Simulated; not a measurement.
**BS (doublet): correlated methods under varied settings at distance B1–S2 = 2.196 Å**

What do other methods and options give for BS (doublet) at this geometry, and how long do they take?

Program: an electronic-structure code, Gaussian basis. Level of theory: the settings change from run to run. These are calculated values, not measurements.

25 further runs of the same task are left out: 2 for a known fault of the program, 14 that didn't finish, 9 set aside as unsound or not needed.

## (1) The system

The geometry derives from a PBE0/def2-TZVP stationary point (not a proven minimum). One bond is set to the value named and the two fragments are kept rigid.

2 atoms, charge 0, spin multiplicity 2.

Atoms are counted from 1 here; the program's logs count them from 0.

No contacts short enough for the rule that draws bonds.

## (2) NEVPT2(3,3)/6-31G*

in.yaml reads:

```yaml
crystal:
  periodic: [false, false, false]
  atoms:
    - {symbol: B, position_ang: [0.000000, 0.000000, 0.000000]}
    - {symbol: S, position_ang: [0.000000, 0.000000, 2.196000]}
basis:
  gaussian: {orbitals: "6-31G*"}
magnetization: {spin_polarized: false, initial_magnetization: 1}
correlation: {method: sc_nevpt2, electrons: outside_noble_gas, active_space: {window: {electrons: 3, orbitals: 3}}}
scf: {lower_state_search: full}
```

Command:

```console
$ dft run in.yaml --threads 1 --pin off --events-out ev --progress --plain --max-ram 2393MiB
```

The program printed, cut to the lines that bear on the results:

```text
Functional definition: HF
  name "HF"
  cite "Fock, Z. Phys. 61, 126 (1930) doi:10.1007/BF01340294"
  parent pbe
[...]
305 factors; integrals over basis functions are off by at most 7.9e-4 eV
[...]
mean field -11484.67196736 eV, -422.0539102104 hartree, gradient 1.8e-6 eV, S^2 0.750000; 17 other end points of the search recorded, 0 dependent functions left out
reference -11484.67196736 eV, -422.0539102104 hartree; 11, 10 occupied and 23, 24 virtual orbitals, 305 factors
state -11485.27676902 eV, -422.0761362611 hartree
state -11485.27676902 eV, -422.0761362611 hartree; corrected -11489.00984599 eV, -422.2133243097 hartree
state -11485.14944306 eV, -422.0714571187 hartree
state -11485.14944306 eV, -422.0714571187 hartree; corrected -11489.01739609 eV, -422.2136017705 hartree
state -11485.14944306 eV, -422.0714571187 hartree; corrected -11489.01739609 eV, -422.2136017705 hartree
WARN: the results are in doubt because another end's mean lies 0.127 eV lower, and its corrected mean 0.008 eV higher
Total energy: -11489.01739609 eV, -422.2136017705 hartree
In doubt: another end's mean lies 0.127 eV lower, and its corrected mean 0.008 eV higher
```

It took 1.3 s on 1 thread of Arm Neoverse V2, shared host.

From the report: 5 determinants; active occupations 1.95, 1.00, 0.05. Mind the lines of doubt at the end of the log.

## (3) CASCI(3,5)/STO-3G

in.yaml reads:

```yaml
crystal:
  periodic: [false, false, false]
  atoms:
    - {symbol: B, position_ang: [0.000000, 0.000000, 0.000000]}
    - {symbol: S, position_ang: [0.000000, 0.000000, 2.196000]}
basis:
  gaussian: {orbitals: STO-3G}
magnetization: {spin_polarized: false, initial_magnetization: 1}
correlation: {active_space: {window: {electrons: 3, orbitals: 5}, fixed_orbitals: true}}
output: {forces: true}
```

The command is unchanged.

The program printed, cut to the lines that bear on the results:

```text
Functional definition: HF
  name "HF"
  cite "Fock, Z. Phys. 61, 126 (1930) doi:10.1007/BF01340294"
  parent pbe
[...]
155 factors; integrals over basis functions are off by at most 4.6e-5 eV
[...]
mean field -11356.36478881 eV, -417.3387083681 hartree, gradient 8.5e-6 eV, S^2 0.750000; 5 other end points of the search recorded, 0 dependent functions left out
reference -11356.36478881 eV, -417.3387083681 hartree; 11, 10 occupied and 3, 4 virtual orbitals, 155 factors
state -11357.06854573 eV, -417.3645709582 hartree
[...]
Total energy: -11357.06854573 eV, -417.3645709582 hartree
Atom 0 at     0.000000     0.000000     0.000000 Å, force    -0.000000     0.000000     4.051111 eV/Å
Atom 1 at     0.000000     0.000000     2.196000 Å, force    -0.000000     0.000000    -4.051111 eV/Å
Dipole moment:    -0.000000    -0.000000    -0.138145 e Å
```

Wall time 0.13 s (1 thread of Arm Neoverse V2, shared host).

From the report: 14 determinants; active occupations 1.93, 0.99, 0.06, 0.01, 0.01.

## (4) CISDT/6-31G

in.yaml reads:

```yaml
crystal:
  periodic: [false, false, false]
  atoms:
    - {symbol: B, position_ang: [0.000000, 0.000000, 0.000000]}
    - {symbol: S, position_ang: [0.000000, 0.000000, 2.196000]}
basis:
  gaussian: {orbitals: 6-31G}
magnetization: {spin_polarized: false, initial_magnetization: 1}
correlation: {active_space: {ras: {orbitals: [4, 1, 11], electrons: 9, max_holes: 3, max_particles: 3}, fixed_orbitals: true}}
scf: {lower_state_search: off}
output: {forces: true}
```

Launched as before.

The program printed, cut to the lines that bear on the results:

```text
Functional definition: HF
  name "HF"
  cite "Fock, Z. Phys. 61, 126 (1930) doi:10.1007/BF01340294"
  parent pbe
[...]
266 factors; integrals over basis functions are off by at most 2.0e-4 eV
[...]
mean field -11483.58647292 eV, -422.0140190253 hartree, gradient 2.9e-6 eV, S^2 0.750000; 0 other end points of the search recorded, 0 dependent functions left out
reference -11483.58647292 eV, -422.0140190253 hartree; 11, 10 occupied and 11, 12 virtual orbitals, 266 factors
state -11487.11451620 eV, -422.1436722246 hartree
[...]
Total energy: -11487.11451620 eV, -422.1436722246 hartree
Atom 0 at     0.000000     0.000000     0.000000 Å, force    -0.000000    -0.000000     4.571397 eV/Å
Atom 1 at     0.000000     0.000000     2.196000 Å, force     0.000000     0.000000    -4.571397 eV/Å
Dipole moment:     0.000000    -0.000000    -0.483648 e Å
Checks for a lower state left out: starts, cluster_reference, orbital_swaps, neighbouring_geometries, increment
```

It took 1.4 s on 1 thread of Arm Neoverse V2, shared host.

From the report: 18,988 determinants.

## (5) MP2 on ROHF/6-31G

in.yaml reads:

```yaml
crystal:
  periodic: [false, false, false]
  atoms:
    - {symbol: B, position_ang: [0.000000, 0.000000, 0.000000]}
    - {symbol: S, position_ang: [0.000000, 0.000000, 2.196000]}
basis:
  gaussian: {orbitals: 6-31G, fitting: {mean_field: def2-universal-jkfit}}
magnetization: {spin_polarized: false, initial_magnetization: 1}
hamiltonian: {pseudopotentials: {relativity: scalar}}
correlation: {method: mp2, electrons: valence}
accuracy: high
output: {forces: true}
```

The command is unchanged.

The program printed, cut to the lines that bear on the results:

```text
Functional definition: HF
  name "HF"
  cite "Fock, Z. Phys. 61, 126 (1930) doi:10.1007/BF01340294"
  parent pbe
[...]
203 factors; integrals over basis functions are off by at most 2.7e-3 eV
[...]
mean field -11510.64010142 eV, -423.0082215352 hartree, gradient 7.9e-9 eV, S^2 0.750000; 12 other end points of the search recorded, 0 dependent functions left out
[...]
6 core orbitals not correlated: weight in the atoms' cores, before any rotation towards them, 1.000 or more for the frozen orbitals, at most 0.000 for the correlated occupied ones
reference -11510.64010142 eV, -423.0082215352 hartree; 5, 4 occupied and 11, 12 virtual orbitals, 203 factors
second order -2.07120469 eV of doubles, -0.00919213 eV of singles
[...]
Total energy: -11512.72049824 eV, -423.0846747081 hartree
Relativity: scalar
Atom 0 at     0.000000     0.000000     0.000000 Å, force    -0.000000    -0.000000     1.736796 eV/Å
Atom 1 at     0.000000     0.000000     2.196000 Å, force     0.000000     0.000000    -1.736796 eV/Å
Dipole moment:     0.000000     0.000000    -0.236620 e Å
```

Wall time 0.72 s (1 thread of Arm Neoverse V2, shared host).

## (6) CCSD(T) on ROHF/6-31++G**

in.yaml reads:

```yaml
crystal:
  periodic: [false, false, false]
  atoms:
    - {symbol: B, position_ang: [0.000000, 0.000000, 0.000000]}
    - {symbol: S, position_ang: [0.000000, 0.000000, 2.196000]}
basis:
  gaussian: {orbitals: "6-31++G**"}
magnetization: {spin_polarized: false, initial_magnetization: 1}
correlation: {method: ccsd_t, electrons: outside_noble_gas}
accuracy: high
```

Launched as before.

The program printed, cut to the lines that bear on the results:

```text
Functional definition: HF
  name "HF"
  cite "Fock, Z. Phys. 61, 126 (1930) doi:10.1007/BF01340294"
  parent pbe
[...]
699 factors; integrals over basis functions are off by at most 3.1e-9 eV
[...]
mean field -11484.77081189 eV, -422.0575426799 hartree, gradient 2.5e-8 eV, S^2 0.750000; 10 other end points of the search recorded, 0 dependent functions left out
[...]
determinant -11484.77081189 eV, -422.0575426799 hartree, with singles and doubles -11490.05489127 eV, -422.2517290151 hartree
determinant -11483.98930270 eV, -422.0288227467 hartree, with singles and doubles -11489.69710466 eV, -422.2385806000 hartree
determinant -11479.92382250 eV, -421.8794191050 hartree, with singles and doubles -11485.04748368 eV, -422.0677101806 hartree
determinant -11484.77081189 eV, -422.0575426799 hartree, with singles and doubles -11490.05312983 eV, -422.2516642834 hartree
determinant -11483.98930270 eV, -422.0288227467 hartree, with singles and doubles -11489.69784270 eV, -422.2386077224 hartree
6 core orbitals not correlated: weight in the atoms' cores, before any rotation towards them, 1.000 or more for the frozen orbitals, at most 0.000 for the correlated occupied ones
reference -11484.77081189 eV, -422.0575426799 hartree; 5, 4 occupied and 31, 32 virtual orbitals, 699 factors
second order -4.23047041 eV of doubles, -0.06414093 eV of singles
cycle   1  -5.28231851 eV  change   -5.7e-7 eV  update   2.7e-6
[...]
cycle  14  -5.28231862 eV  change  -5.4e-10 eV  update  6.4e-10
perturbative correction -0.21804199 eV, -0.0080128955 hartree
Total energy: -11490.27117251 eV, -422.2596772042 hartree
```

It took 4.2 s on 1 thread of Arm Neoverse V2, shared host.

From the report: correlation -5.5004 eV; T1 0.031; largest double amplitude 0.09.

## (7) CCSD(T) on UHF/cc-pVDZ

in.yaml reads:

```yaml
crystal:
  periodic: [false, false, false]
  atoms:
    - {symbol: B, position_ang: [0.000000, 0.000000, 0.000000]}
    - {symbol: S, position_ang: [0.000000, 0.000000, 2.196000]}
basis:
  gaussian: {orbitals: cc-pVDZ}
magnetization: {spin_polarized: true, initial_magnetization: 1}
correlation: {method: ccsd_t, electrons: valence}
output: {forces: true}
```

The command is unchanged.

The program printed, cut to the lines that bear on the results:

```text
Functional definition: HF
  name "HF"
  cite "Fock, Z. Phys. 61, 126 (1930) doi:10.1007/BF01340294"
  parent pbe
[...]
327 factors; integrals over basis functions are off by at most 9.8e-4 eV
[...]
mean field -11485.63338301 eV, -422.0892415837 hartree, gradient 2.4e-6 eV, S^2 1.073075; 26 other end points of the search recorded, 0 dependent functions left out
determinant -11485.63338301 eV, -422.0892415837 hartree, with singles and doubles -11490.90382945 eV, -422.2829269178 hartree
determinant -11485.57367375 eV, -422.0870473089 hartree, with singles and doubles -11490.94226713 eV, -422.2843394766 hartree
determinant -11484.91470896 eV, -422.0628307997 hartree, with singles and doubles -11490.59513201 eV, -422.2715824962 hartree
determinant -11484.83325419 eV, -422.0598373918 hartree, with singles and doubles -11490.41162902 eV, -422.2648388856 hartree
[...]
determinant -11484.83325419 eV, -422.0598373918 hartree, with singles and doubles -11490.49092280 eV, -422.2677528785 hartree
6 core orbitals not correlated: weight in the atoms' cores, before any rotation towards them, 1.000 or more for the frozen orbitals, at most 0.000 for the correlated occupied ones
reference -11485.57367375 eV, -422.0870473089 hartree; 5, 4 occupied and 21, 22 virtual orbitals, 327 factors
second order -4.21766144 eV of doubles, -0.00000000 eV of singles
cycle   1  -5.38389637 eV  change   -1.5e-9 eV  update   2.4e-6
[...]
cycle   3  -5.38389785 eV  change   -2.1e-7 eV  update   9.5e-7
perturbative correction -0.21023522 eV, -0.0077260020 hartree
[...]
Total energy: -11491.16780682 eV, -422.2926279075 hartree
Atom 0 at     0.000000     0.000000     0.000000 Å, force     0.000000     0.000000     2.681260 eV/Å
Atom 1 at     0.000000     0.000000     2.196000 Å, force    -0.000000    -0.000000    -2.681260 eV/Å
Dipole moment:     0.000005     0.000041    -0.065425 e Å
```

It took 6 s on 1 thread of Arm Neoverse V2, shared host.

From the report: ⟨S²⟩ of the determinant 0.943 (pure doublet: 0.75); correlation -5.5941 eV; T1 0.067; largest double amplitude 0.08.

## (8) NEVPT2(3,6)/def2-SVP

in.yaml reads:

```yaml
crystal:
  periodic: [false, false, false]
  atoms:
    - {symbol: B, position_ang: [0.000000, 0.000000, 0.000000]}
    - {symbol: S, position_ang: [0.000000, 0.000000, 2.196000]}
basis:
  gaussian: {orbitals: def2-SVP}
magnetization: {spin_polarized: false, initial_magnetization: 1}
correlation: {method: sc_nevpt2, electrons: all, active_space: {window: {electrons: 3, orbitals: 6}}}
```

Launched as before.

The program printed, cut to the lines that bear on the results:

```text
Functional definition: HF
  name "HF"
  cite "Fock, Z. Phys. 61, 126 (1930) doi:10.1007/BF01340294"
  parent pbe
[...]
302 factors; integrals over basis functions are off by at most 1.3e-3 eV
[...]
mean field -11481.11732934 eV, -421.9232796723 hartree, gradient 3.0e-6 eV, S^2 0.750000; 13 other end points of the search recorded, 0 dependent functions left out
reference -11481.11732934 eV, -421.9232796723 hartree; 11, 10 occupied and 21, 22 virtual orbitals, 302 factors
state -11482.37616393 eV, -421.9695409905 hartree
state -11482.37616393 eV, -421.9695409905 hartree; corrected -11486.01285018 eV, -422.1031867450 hartree
Total energy: -11486.01285018 eV, -422.1031867450 hartree
```

Wall time 0.94 s (1 thread of Arm Neoverse V2, shared host).

From the report: 28 determinants; active occupations 1.85, 1.00, 0.07, 0.06, 0.01, 0.00.

## (9) CCSDT(Q)/B on UHF/6-31G

in.yaml reads:

```yaml
crystal:
  periodic: [false, false, false]
  atoms:
    - {symbol: B, position_ang: [0.000000, 0.000000, 0.000000]}
    - {symbol: S, position_ang: [0.000000, 0.000000, 2.196000]}
basis:
  gaussian: {orbitals: 6-31G}
magnetization: {spin_polarized: true, initial_magnetization: 1}
correlation: {method: ccsdt_q_b, electrons: outside_noble_gas}
accuracy: high
```

The command is unchanged.

The program printed, cut to the lines that bear on the results:

```text
Functional definition: HF
  name "HF"
  cite "Fock, Z. Phys. 61, 126 (1930) doi:10.1007/BF01340294"
  parent pbe
[...]
448 factors; integrals over basis functions are off by at most 3.7e-9 eV
[...]
mean field -11484.32996921 eV, -422.0413420099 hartree, gradient 4.6e-8 eV, S^2 1.086632; 27 other end points of the search recorded, 0 dependent functions left out
determinant -11484.32996921 eV, -422.0413420099 hartree, with singles and doubles -11487.03075583 eV, -422.1405940876 hartree
determinant -11484.25589662 eV, -422.0386198927 hartree, with singles and doubles -11487.05239782 eV, -422.1413894161 hartree
determinant -11483.84726649 eV, -422.0236030122 hartree, with singles and doubles -11487.03952390 eV, -422.1409163082 hartree
determinant -11483.63833912 eV, -422.0159250730 hartree, with singles and doubles -11486.91399426 eV, -422.1363031790 hartree
[...]
determinant -11484.25589662 eV, -422.0386198927 hartree, with singles and doubles -11487.06400895 eV, -422.1418161173 hartree
determinant -11483.84726649 eV, -422.0236030122 hartree, with singles and doubles -11487.04732991 eV, -422.1412031739 hartree
determinant -11483.63833912 eV, -422.0159250730 hartree, with singles and doubles -11487.04037863 eV, -422.1409477189 hartree
6 core orbitals not correlated: weight in the atoms' cores, before any rotation towards them, 1.000 or more for the frozen orbitals, at most 0.000 for the correlated occupied ones
reference -11483.84726649 eV, -422.0236030122 hartree; 5, 4 occupied and 11, 12 virtual orbitals, 448 factors
second order -2.35162980 eV of doubles, -0.00000000 eV of singles
cycle   1  -2.57051816 eV  change   -2.2e-1 eV  update   1.7e-1
[...]
cycle  43  -3.52388520 eV  change   8.0e-10 eV  update  5.5e-10
perturbative correction 0.00575737 eV, 0.0002115795 hartree
Total energy: -11487.36539431 eV, -422.1528918250 hartree
```

Wall time 7 s (1 thread of Arm Neoverse V2, shared host).

From the report: ⟨S²⟩ of the determinant 0.813 (pure doublet: 0.75); correlation -3.5181 eV; T1 0.085; largest double amplitude 0.12.

## (10) NEVPT2(3,4)/cc-pVDZ

in.yaml reads:

```yaml
crystal:
  periodic: [false, false, false]
  atoms:
    - {symbol: B, position_ang: [0.000000, 0.000000, 0.000000]}
    - {symbol: S, position_ang: [0.000000, 0.000000, 2.196000]}
basis:
  gaussian: {orbitals: cc-pVDZ}
magnetization: {spin_polarized: false, initial_magnetization: 1}
correlation: {method: sc_nevpt2, electrons: all, active_space: {window: {electrons: 3, orbitals: 4}, states: [{multiplicity: 2, weights: [1, 1]}, {multiplicity: 4, weights: [1]}]}}
output: {forces: true}
```

The command is unchanged.

The program printed, cut to the lines that bear on the results:

```text
Functional definition: HF
  name "HF"
  cite "Fock, Z. Phys. 61, 126 (1930) doi:10.1007/BF01340294"
  parent pbe
[...]
582 factors; integrals over basis functions are off by at most 1.3e-7 eV
[...]
mean field -11485.44060547 eV, -422.0821571396 hartree, gradient 4.5e-6 eV, S^2 0.750000; 13 other end points of the search recorded, 0 dependent functions left out
reference -11485.44060547 eV, -422.0821571396 hartree; 11, 10 occupied and 21, 22 virtual orbitals, 582 factors
state -11486.06119851 eV, -422.1049635134 hartree
state -11484.93772833 eV, -422.0636767456 hartree
state -11486.06119851 eV, -422.1049635134 hartree; corrected -11490.28765188 eV, -422.2602828098 hartree
state -11484.93772833 eV, -422.0636767456 hartree; corrected -11489.49011183 eV, -422.2309737536 hartree
state -11484.23458369 eV, -422.0378366567 hartree
state -11484.23458369 eV, -422.0378366567 hartree; corrected -11488.39169074 eV, -422.1906075232 hartree
[...]
Total energy: -11489.38981815 eV, -422.2272880289 hartree
Atom 0 at     0.000000     0.000000     0.000000 Å, force    -0.000000    -0.000000     4.213904 eV/Å
Atom 1 at     0.000000     0.000000     2.196000 Å, force     0.000000     0.000000    -4.213904 eV/Å
Dipole moment:     0.000000     0.000000    -0.170122 e Å
```

Run time: 2.5 s. Hardware: 1 thread of Arm Neoverse V2, shared host.

From the report: 12 determinants; active occupations (of the averaged states) 1.30, 1.18, 0.51, 0.02.

## (11) The runs in one table

Where basis and cores are those of an earlier FCI/6-31G run (-11487.3694 eV), and the state is the same kind, the miss against it is given. † marks a result that the program doubts.

```tsv
level	correlated	functions	energy (eV)	from FCI (meV)	time
NEVPT2(3,3)/6-31G* †	outside noble gas	34	-11489.0174		1.3 s
CASCI(3,5)/STO-3G		14	-11357.0685		0.13 s
CISDT/6-31G	outside noble gas	22	-11487.1145	254.9	1.4 s
MP2 on ROHF/6-31G (relativity set)	valence	22	-11512.7205		0.72 s
CCSD(T) on ROHF/6-31++G**	outside noble gas	42	-11490.2712		4.2 s
CCSD(T) on UHF/cc-pVDZ	valence	32	-11491.1678		6 s
NEVPT2(3,6)/def2-SVP	all	32	-11486.0129		0.94 s
CCSDT(Q)/B on UHF/6-31G	outside noble gas	22	-11487.3654	4.0	7 s
NEVPT2(3,4)/cc-pVDZ (mean of several states)	all	32	-11489.3898		2.5 s
```

## (12) Results

| quantity | value |
| --- | --- |
| runs | 9 |
| quickest | CASCI(3,5)/STO-3G, 0.13 s |
| slowest | CCSDT(Q)/B on UHF/6-31G, 7 s |

In words: Total energies in different bases, with other cores or another treatment of relativity can't be set against each other. CCSDT(Q)/B on UHF/6-31G took 54 times as long as CASCI(3,5)/STO-3G; the jobs differ in more than the method. Among the correlated runs with a miss given, it spans +4 to +255 meV.
